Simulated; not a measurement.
Q: K (bcc (W type), Im-3m) is relaxed with plane-wave PAW LDA. What lattice parameters of the conventional cell result?

A: a = 5.046 Å.

Measured, for comparison: a (Å) 5.212 [static lattice; 0 K; as given in Gábor I. Csonka, John P. Perdew, Adrienn Ruzsinszky et al., Physical Review B (2009), arXiv:0903.4037] against 5.046. The calculation is for a static lattice.

Symmetry was held in the LDA relaxation.

Potentials: the later of the program's two PAW sets.
